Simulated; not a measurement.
# SiC (singlet): the correlation ladder at distance Si1–C2 = 1.319 Å, 6-31G, part 2 of 2

Gaussian basis; 6-31G, core rule «outside noble gas», up to 6 orbitals frozen. The steps go on from the part before.

### Step 12. CASSCF and MRCISD+Q, 2 electrons in 2 orbitals

The input, in.yaml:

```yaml
crystal:
  periodic: [false, false, false]
  atoms:
    - {symbol: Si, position_ang: [0.000000, 0.000000, 0.000000]}
    - {symbol: C, position_ang: [0.000000, 0.000000, 1.319000]}
basis:
  gaussian: {orbitals: 6-31G}
correlation: {method: fic_mrcisd_q, electrons: outside_noble_gas, active_space: {window: {electrons: 2, orbitals: 2}}}
```

Run with:

```bash
dft run in.yaml --threads 1 --pin off --events-out ev --progress --plain --max-ram 2393MiB
```

Standard output, cut to the lines that bear on the results:

```text
Functional definition: HF
  name "HF"
  cite "Fock, Z. Phys. 61, 126 (1930) doi:10.1007/BF01340294"
  parent pbe
[...]
270 factors; integrals over basis functions are off by at most 5.5e-5 eV
[...]
mean field -8879.40104840 eV, -326.3119698544 hartree, gradient 1.4e-6 eV, S^2 0.000000; 2 other end points of the search recorded, 0 dependent functions left out; unrestricted orbitals would lower it
reference -8879.40104840 eV, -326.3119698544 hartree; 10, 10 occupied and 12, 12 virtual orbitals, 270 factors
state -8880.39968729 eV, -326.3486691567 hartree
contracted CI cycle   1: correlation 0.00000000 eV, 0.0000000000 hartree, residual 1.31e1 eV
contracted CI cycle   2: correlation -3.40527722 eV, -0.1251416297 hartree, residual 3.13e0 eV
contracted CI cycle   3: correlation -3.68574766 eV, -0.1354487281 hartree, residual 1.22e0 eV
contracted CI cycle   4: correlation -3.72649846 eV, -0.1369462926 hartree, residual 4.62e-1 eV
contracted CI cycle   5: correlation -3.73199839 eV, -0.1371484111 hartree, residual 1.54e-1 eV
contracted CI cycle   6: correlation -3.73262165 eV, -0.1371713154 hartree, residual 5.84e-2 eV
contracted CI cycle   7: correlation -3.73272659 eV, -0.1371751722 hartree, residual 3.03e-2 eV
contracted CI cycle   8: correlation -3.73277044 eV, -0.1371767835 hartree, residual 1.83e-2 eV
contracted CI cycle   9: correlation -3.73278102 eV, -0.1371771724 hartree, residual 7.83e-3 eV
contracted CI cycle  10: correlation -3.73278266 eV, -0.1371772324 hartree, residual 2.77e-3 eV
contracted CI cycle  11: correlation -3.73278283 eV, -0.1371772389 hartree, residual 9.13e-4 eV
state -8880.39968729 eV, -326.3486691567 hartree; corrected -8884.58554991 eV, -326.5024967707 hartree
Total energy: -8884.58554991 eV, -326.5024967707 hartree
```

Wall time 0.3 s (1 thread of Arm Neoverse V2, shared host).

From the report: 4 determinants; active occupations 1.74, 0.26.

### Step 13. CASSCF and NEVPT2, 2 electrons in 2 orbitals

The input, in.yaml:

```yaml
crystal:
  periodic: [false, false, false]
  atoms:
    - {symbol: Si, position_ang: [0.000000, 0.000000, 0.000000]}
    - {symbol: C, position_ang: [0.000000, 0.000000, 1.319000]}
basis:
  gaussian: {orbitals: 6-31G}
correlation: {method: sc_nevpt2, electrons: outside_noble_gas, active_space: {window: {electrons: 2, orbitals: 2}}}
```

Launched as before.

Standard output:

```text
Functional definition: HF
  name "HF"
  cite "Fock, Z. Phys. 61, 126 (1930) doi:10.1007/BF01340294"
  parent pbe
  exchange = exact_x
  correlation = 0
270 factors; integrals over basis functions are off by at most 5.5e-5 eV
mean field evaluation 1: about -8876.7518 eV, gradient 2.6e1 eV
mean field evaluation 2: about -8876.7602 eV, gradient 2.6e1 eV
mean field evaluation 4: about -8879.1990 eV, gradient 2.9e0 eV
mean field evaluation 8: about -8879.4010 eV, gradient 4.0e-2 eV
mean field evaluation 16: about -8870.6415 eV, gradient 4.8e1 eV
mean field evaluation 32: about -8879.4010 eV, gradient 1.4e-6 eV
mean field -8879.40104840 eV, -326.3119698544 hartree, gradient 1.4e-6 eV, S^2 0.000000; 2 other end points of the search recorded, 0 dependent functions left out; unrestricted orbitals would lower it
reference -8879.40104840 eV, -326.3119698544 hartree; 10, 10 occupied and 12, 12 virtual orbitals, 270 factors
state -8880.39968729 eV, -326.3486691567 hartree
state -8880.39968729 eV, -326.3486691567 hartree; corrected -8884.12951215 eV, -326.4857376922 hartree
Total energy: -8884.12951215 eV, -326.4857376922 hartree
```

Run time: 0.18 s. Hardware: 1 thread of Arm Neoverse V2, shared host.

From the report: 4 determinants; active occupations 1.74, 0.26.

### Step 14. CASSCF and MRCISD+Q, 8 electrons in 8 orbitals

The input, in.yaml:

```yaml
crystal:
  periodic: [false, false, false]
  atoms:
    - {symbol: Si, position_ang: [0.000000, 0.000000, 0.000000]}
    - {symbol: C, position_ang: [0.000000, 0.000000, 1.319000]}
basis:
  gaussian: {orbitals: 6-31G}
correlation: {method: fic_mrcisd_q, electrons: outside_noble_gas, active_space: {window: {electrons: 8, orbitals: 8}, shells: [{species: C, l: s, shell: 2}, {species: C, l: p, shell: 2}, {species: Si, l: s, shell: 3}, {species: Si, l: p, shell: 3}]}}
```

The command is unchanged.

Standard output, cut to the lines that bear on the results:

```text
Functional definition: HF
  name "HF"
  cite "Fock, Z. Phys. 61, 126 (1930) doi:10.1007/BF01340294"
  parent pbe
[...]
457 factors; integrals over basis functions are off by at most 7.0e-8 eV
[...]
mean field -8879.40112900 eV, -326.3119728165 hartree, gradient 1.8e-6 eV, S^2 0.000000; 2 other end points of the search recorded, 0 dependent functions left out; unrestricted orbitals would lower it
reference -8879.40112900 eV, -326.3119728165 hartree; 10, 10 occupied and 12, 12 virtual orbitals, 457 factors
state -8883.72890820 eV, -326.4710157685 hartree
contracted CI cycle   1: correlation 0.00000000 eV, 0.0000000000 hartree, residual 6.59e0 eV
contracted CI cycle   2: correlation -0.84134983 eV, -0.0309190361 hartree, residual 1.39e0 eV
contracted CI cycle   3: correlation -0.87587060 eV, -0.0321876509 hartree, residual 3.79e-1 eV
contracted CI cycle   4: correlation -0.87811778 eV, -0.0322702331 hartree, residual 1.08e-1 eV
contracted CI cycle   5: correlation -0.87829986 eV, -0.0322769247 hartree, residual 2.81e-2 eV
contracted CI cycle   6: correlation -0.87831337 eV, -0.0322774211 hartree, residual 6.55e-3 eV
contracted CI cycle   7: correlation -0.87831417 eV, -0.0322774504 hartree, residual 1.52e-3 eV
contracted CI cycle   8: correlation -0.87831421 eV, -0.0322774519 hartree, residual 3.79e-4 eV
state -8883.72890820 eV, -326.4710157685 hartree; corrected -8884.62509203 eV, -326.5039499168 hartree
Total energy: -8884.62509203 eV, -326.5039499168 hartree
Checks for a lower state left out: starts, orbital_swaps
```

Wall time 2.4 s (1 thread of Arm Neoverse V2, shared host).

From the report: 1,284 determinants; active occupations 1.98, 1.91, 1.91, 1.73, 0.26, 0.09, 0.09, 0.01.

### Step 15. CASSCF and NEVPT2, 8 electrons in 8 orbitals

The input, in.yaml:

```yaml
crystal:
  periodic: [false, false, false]
  atoms:
    - {symbol: Si, position_ang: [0.000000, 0.000000, 0.000000]}
    - {symbol: C, position_ang: [0.000000, 0.000000, 1.319000]}
basis:
  gaussian: {orbitals: 6-31G}
correlation: {method: sc_nevpt2, electrons: outside_noble_gas, active_space: {window: {electrons: 8, orbitals: 8}, shells: [{species: C, l: s, shell: 2}, {species: C, l: p, shell: 2}, {species: Si, l: s, shell: 3}, {species: Si, l: p, shell: 3}]}}
```

Launched as before.

Standard output:

```text
Functional definition: HF
  name "HF"
  cite "Fock, Z. Phys. 61, 126 (1930) doi:10.1007/BF01340294"
  parent pbe
  exchange = exact_x
  correlation = 0
457 factors; integrals over basis functions are off by at most 7.0e-8 eV
mean field evaluation 1: about -8876.7514 eV, gradient 2.6e1 eV
mean field evaluation 2: about -8876.7602 eV, gradient 2.6e1 eV
mean field evaluation 4: about -8879.1991 eV, gradient 2.9e0 eV
mean field evaluation 8: about -8879.4011 eV, gradient 4.0e-2 eV
mean field evaluation 16: about -8870.6418 eV, gradient 4.8e1 eV
mean field evaluation 32: about -8879.4011 eV, gradient 1.8e-6 eV
mean field -8879.40112900 eV, -326.3119728165 hartree, gradient 1.8e-6 eV, S^2 0.000000; 2 other end points of the search recorded, 0 dependent functions left out; unrestricted orbitals would lower it
reference -8879.40112900 eV, -326.3119728165 hartree; 10, 10 occupied and 12, 12 virtual orbitals, 457 factors
state -8883.72890820 eV, -326.4710157685 hartree
state -8883.72890820 eV, -326.4710157685 hartree; corrected -8884.39011600 eV, -326.4953147071 hartree
Total energy: -8884.39011600 eV, -326.4953147071 hartree
Checks for a lower state left out: starts, orbital_swaps
```

Wall time 1.9 s (1 thread of Arm Neoverse V2, shared host).

From the report: 1,284 determinants; active occupations 1.98, 1.91, 1.91, 1.73, 0.26, 0.09, 0.09, 0.01.

### Step 16. Full CI

The input, in.yaml:

```yaml
crystal:
  periodic: [false, false, false]
  atoms:
    - {symbol: Si, position_ang: [0.000000, 0.000000, 0.000000]}
    - {symbol: C, position_ang: [0.000000, 0.000000, 1.319000]}
basis:
  gaussian: {orbitals: 6-31G}
correlation: {method: fci, electrons: outside_noble_gas}
```

Launched as before.

Standard output, cut to the lines that bear on the results:

```text
Functional definition: HF
  name "HF"
  cite "Fock, Z. Phys. 61, 126 (1930) doi:10.1007/BF01340294"
  parent pbe
[...]
457 factors; integrals over basis functions are off by at most 7.0e-8 eV
[...]
mean field -8879.40112900 eV, -326.3119728165 hartree, gradient 1.8e-6 eV, S^2 0.000000; 2 other end points of the search recorded, 0 dependent functions left out; unrestricted orbitals would lower it
6 core orbitals not correlated: weight in the atoms' cores, before any rotation towards them, 1.000 or more for the frozen orbitals, at most 0.000 for the correlated occupied ones
reference -8879.40112900 eV, -326.3119728165 hartree; 4, 4 occupied and 12, 12 virtual orbitals, 457 factors
state -8884.63456396 eV, -326.5042980038 hartree
Total energy: -8884.63456396 eV, -326.5042980038 hartree
```

Wall time 3.5 s (1 thread of Arm Neoverse V2, shared host).

From the report: 828,944 determinants, symmetry A1.

### Step 17. Natural occupations

Natural occupations of the FCI state about the gap (report; correlated orbitals 1 to 10): 1.977, 1.899, 1.899, 1.713, 0.274, 0.095, 0.095, 0.017, 0.007, 0.007. The count of effectively unpaired electrons, Σ n²(2 − n)², is 0.61; a single determinant of this spin has 0.

### Step 18. The ladder

The yardstick is full CI for this spin, exact in this basis with these frozen cores. Rows without a time come out of other runs: HF, MP2 and CCSD of CCSD(T), CCSDT of CCSDT(Q), CASSCF and MRCISD of the multireference runs.

Differences are taken before rounding.

| method | energy from the lowest RHF (meV) | from FCI (meV) | time |
| --- | --- | --- | --- |
| RHF | 0.0 | +5233.5 |  |
| UHF | -1250.0 | +3983.5 |  |
| RMP2 | -3898.3 | +1335.2 |  |
| UMP2 | -3544.4 | +1689.1 |  |
| CISD | -4283.1 | +950.4 | 0.21 s |
| RCCSD | -4823.0 | +410.5 |  |
| UCCSD | -4793.7 | +439.9 |  |
| RCCSD(T) | -5237.5 | -4.0 | 0.27 s |
| UCCSD(T) | -4962.8 | +270.7 | 1 s |
| BCCD(T) | -5169.1 | +64.4 | 0.33 s |
| RCCSDT | -5186.8 | +46.7 |  |
| UCCSDT | -5121.4 | +112.1 |  |
| CISDTQ | -5159.2 | +74.4 | 0.87 s |
| RCCSDT(Q) | -5249.3 | -15.8 | 0.6 s |
| UCCSDT(Q) | -5204.8 | +28.8 | 3.3 s |
| RCCSDTQ | -5225.7 | +7.9 | 2.7 s |
| UCCSDTQ | -5216.0 | +17.6 | 22 s |
| CASSCF pair | -998.6 | +4234.9 |  |
| NEVPT2 pair | -4728.5 | +505.1 | 0.18 s |
| MRCISD pair | -4731.4 | +502.1 |  |
| MRCISD+Q pair | -5184.5 | +49.0 | 0.3 s |
| CASSCF valence | -4327.9 | +905.7 |  |
| NEVPT2 valence | -4989.1 | +244.4 | 1.9 s |
| MRCISD valence | -5206.2 | +27.3 |  |
| MRCISD+Q valence | -5224.0 | +9.5 | 2.4 s |
| FCI | -5233.5 | 0 | 3.5 s |

Among the levels timed on like hardware and quicker than the yardstick, those that no quicker one beats, quickest first: NEVPT2 pair (0.18 s, +505.1 meV); RCCSD(T) (0.27 s, -4.0 meV). Runs this short are mostly start-up, so their order is noise.


### Step 19. Outcome

The summary covers parts 1 to 2.

```
                         quantity                                                                               value
         FCI below the RHF energy                                                                          -5.2335 eV
                    RMP2 from FCI                                                                         +1335.2 meV
                    UMP2 from FCI                                                                         +1689.1 meV
                   RCCSD from FCI                                                                          +410.5 meV
                RCCSD(T) from FCI                                                                            -4.0 meV
                UCCSD(T) from FCI                                                                          +270.7 meV
               RCCSDT(Q) from FCI                                                                           -15.8 meV
               UCCSDT(Q) from FCI                                                                           +28.8 meV
             NEVPT2 pair from FCI                                                                          +505.1 meV
           MRCISD+Q pair from FCI                                                                           +49.0 meV
          NEVPT2 valence from FCI                                                                          +244.4 meV
levels within 1 kcal/mol (43 meV)  RCCSD(T), RCCSDT(Q), UCCSDT(Q), RCCSDTQ, UCCSDTQ, MRCISD valence, MRCISD+Q valence
                    T1 diagnostic                                                                               0.108
   effectively unpaired electrons                                                                                0.61
```

In words: RCCSD(T) lands -4.0 meV from the yardstick (0.1 % of the correlation energy). CCSD(T) misses by -4.0 meV on the restricted determinant and by +270.7 meV on the unrestricted one; the two need not hold the same state or core. RCCSD(T), RCCSDT(Q) fall below full CI, which methods that aren't variational can do. The occupations show some static correlation. Of the multireference levels listed MRCISD+Q valence comes nearest in total energy (+9.5 meV), which doesn't show that its space is the better one. These misses are within one basis, not against nature.
